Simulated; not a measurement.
P:
```cif
data_P4
_chemical_formula_sum 'P4'
_space_group_name_H-M_alt 'P 1'
_space_group_IT_number 1
_cell_length_a 5.34894
_cell_length_b 5.34894
_cell_length_c 4.11948
_cell_angle_alpha 90.000
_cell_angle_beta 90.000
_cell_angle_gamma 143.934
loop_
_space_group_symop_operation_xyz
  'x, y, z'
loop_
_atom_site_label
_atom_site_type_symbol
_atom_site_fract_x
_atom_site_fract_y
_atom_site_fract_z
_atom_site_occupancy
P1 P 0.39353 0.60647 0.57068 1
P2 P 0.60647 0.39353 0.42932 1
P3 P 0.89353 0.10647 0.92932 1
P4 P 0.10647 0.89353 0.07068 1
```

Relaxed with LDA.

Which orbitals make up the states near the Fermi level in LDA (plane waves, PAW)?

Within 0.5 eV of the Fermi level: P 3p 78 %, P 3s 15 %, outside the projected shells 7 %. Projections are on Löwdin-orthogonalised atomic valence shells; empty p or d shells of many metals are not among them.

Tabulate the density of states.

States/eV per cell of 4 atoms, in 0.25 eV bins, energy from the Fermi level.

```tsv
E (eV)	total	P 3p	P 3s
-7.85	0.49	0.25	0.24
-7.60	0.47	0.25	0.21
-7.35	0.64	0.44	0.20
-7.10	1.07	0.87	0.19
-6.85	1.14	0.97	0.15
-6.60	1.35	1.19	0.15
-6.35	1.54	1.35	0.17
-6.10	1.57	1.35	0.20
-5.85	2.11	1.82	0.26
-5.60	2.31	2.01	0.27
-5.35	2.39	2.04	0.31
-5.10	2.05	1.73	0.29
-4.85	1.67	1.39	0.25
-4.60	1.68	1.39	0.26
-4.35	1.90	1.63	0.24
-4.10	2.07	1.81	0.22
-3.85	1.98	1.72	0.22
-3.60	2.18	1.91	0.23
-3.35	2.63	2.29	0.28
-3.10	2.15	1.87	0.22
-2.85	1.98	1.72	0.20
-2.60	2.19	1.86	0.26
-2.35	1.98	1.65	0.26
-2.10	2.06	1.67	0.32
-1.85	2.28	1.83	0.38
-1.60	1.97	1.58	0.33
-1.35	1.68	1.35	0.27
-1.10	1.41	1.14	0.22
-0.85	0.76	0.62	0.11
-0.60	0.77	0.62	0.12
-0.35	0.54	0.43	0.08
-0.10	0.16	0.13	0.02
0.15	0.25	0.20	0.04
0.40	0.85	0.65	0.12
0.65	1.15	0.83	0.20
0.90	1.46	1.03	0.23
1.15	1.74	1.20	0.26
1.40	2.33	1.61	0.36
1.65	3.06	2.10	0.43
1.90	2.82	1.99	0.34
2.15	3.17	2.30	0.34
2.40	3.02	2.22	0.28
2.65	2.80	2.01	0.25
2.90	2.65	1.94	0.20
3.15	2.27	1.66	0.18
3.40	2.50	1.76	0.19
3.65	2.70	1.85	0.19
3.90	2.44	1.63	0.17
4.15	2.19	1.44	0.15
4.40	2.16	1.36	0.14
4.65	2.13	1.27	0.12
```

Space group Cmce (black phosphorus). Symmetry was held in the LDA relaxation. A crystal of weakly bound layers computed without a dispersion correction: the cell and the soft elastic constants depend strongly on that. The measured gap is 0.35 eV (temperature not stated; as given in arXiv:1807.05623), which this level misses.

Potentials: the earlier of the program's two PAW sets. The files were generated under PBE; for other functionals the program regenerates the frozen cores, and for LDA and PBEsol the local potential too.
